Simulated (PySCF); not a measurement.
**`P`: ΔSCF against reference XPS values**

The experiment to reproduce (core binding energies): P 2p3/2 of P1 136.87 eV [1]; P 1s of P1 2150.69 eV [5]; P 1s of P1 2150.90 eV [6]; P 1s of P1 2150.90 eV [7]; P 1s of P1 2150.90 eV [9]. Sources and the comparison follow the method.

Species: PH3.
Numbering: `[PH3:1]`

Computed with delta-SCF UKS SCAN, pcX-3 on the ionised atom, pcseg-2 elsewhere, spin-free X2C in PySCF 2.14.0. Binding energies are ΔSCF values: E(core-ionised, relaxed orbitals) − E(ground state) at a fixed geometry, referred to the vacuum level.

```tsv
atom	environment	level	this calculation (eV)	reference (eV)	difference (eV)	source
P1	phosphine phosphorus	P 2p3/2	137.01	136.87	+0.14	[1]
P1	phosphine phosphorus	P 1s	2150.66	2145.73	+4.93	[2]
P1	phosphine phosphorus	P 1s	2150.66	2146.40	+4.26	[3]
P1	phosphine phosphorus	P 1s	2150.66	2147.98	+2.68	[4]
P1	phosphine phosphorus	P 1s	2150.66	2150.69	-0.03	[5]
P1	phosphine phosphorus	P 1s	2150.66	2150.90	-0.24	[6]
P1	phosphine phosphorus	P 1s	2150.66	2150.90	-0.24	[7]
P1	phosphine phosphorus	P 1s	2150.66	2150.90	-0.24	[8]
P1	phosphine phosphorus	P 1s	2150.66	2150.90	-0.24	[9]
P1	phosphine phosphorus	P 1s	2150.66	2151.06	-0.40	[10]
```

[1] measured, gas; Perry, Schaaf, Jolly, LBL-3517 (X-ray photoelectron spectroscopic study of charge distributions in tetracovalent compounds of nitrogen and phosphorus, 1975) Note: scanned preprint of the 1970s; energy scale about 0.17 eV below the 1984 compilation.
[2] computed, CVS-FCI/ACVTZ, gas; Reference energies for non-relativistic core ionization potentials, arXiv:2604.05920 Note: vertical, non-relativistic; basis ACVTZ (aug-cc-pCVXZ family as the paper defines it).
[3] computed, CVS-FCI/ACVQZ, gas; Reference energies for non-relativistic core ionization potentials, arXiv:2604.05920 Note: vertical, non-relativistic; basis ACVQZ (aug-cc-pCVXZ family as the paper defines it).
[4] computed, CVS-FCI/ACVDZ, gas; Reference energies for non-relativistic core ionization potentials, arXiv:2604.05920 Note: vertical, non-relativistic; basis ACVDZ (aug-cc-pCVXZ family as the paper defines it).
[5] measured, gas; Besley, J. Chem. Theory Comput. 2021, 17, 3644 (DFT calculations of core-electron binding energies at the K-edge of heavier elements)
[6] measured, gas; Cunha, Hait, Kang, Mao, Head-Gordon, J. Phys. Chem. Lett. 2022, 13, 3438 (arXiv:2111.08405)
[7] measured, gas; Reference energies for non-relativistic core ionization potentials, arXiv:2604.05920
[8] computed, SFX2C-1e-ΔCCSD(T)/cc-pCVTZ-unc* + high-level relativistic corrections, gas; Zheng, Zhang, Jin, Southworth, Cheng, Phys. Chem. Chem. Phys. 2022, 24, 13587
[9] measured, gas; Zheng, Zhang, Jin, Southworth, Cheng, Phys. Chem. Chem. Phys. 2022, 24, 13587
[10] computed, ΔMP2, cc-pCVQZ:cc-pVQZ, with the paper's relativistic correction, gas; Besley, J. Chem. Theory Comput. 2021, 17, 3644 (DFT calculations of core-electron binding energies at the K-edge of heavier elements)

Problem. How well does this level of theory reproduce the measurements here?

Solution. Over the 3 different measured values (2 distinct lines) the mean signed difference is -0.04 eV, the mean unsigned one 0.14 eV and the largest 0.24 eV; the computed references in the table aren't counted. The calculation is vertical and has no vibrational structure, and measured positions depend on the energy calibration.

Spin–orbit coupling isn't in the SCF: each 2p doublet comes from a relaxed spin-free hole plus a matrix of the shell (mean-field spin–orbit coupling and the ground-state 2p splitting), with 2p3/2 averaged over its two sublevels. 2p1/2 minus 2p3/2 (ligand field included): P 0.89 eV. Geometry: PBE0-D3(BJ)/def2-TZVP; no solvent, vibrations or thermal averaging.

Hardware: an Intel Xeon 6975P-C with one thread, no GPU, shared host. Cost: 3.5 s wall, 0.38 GiB resident at most.
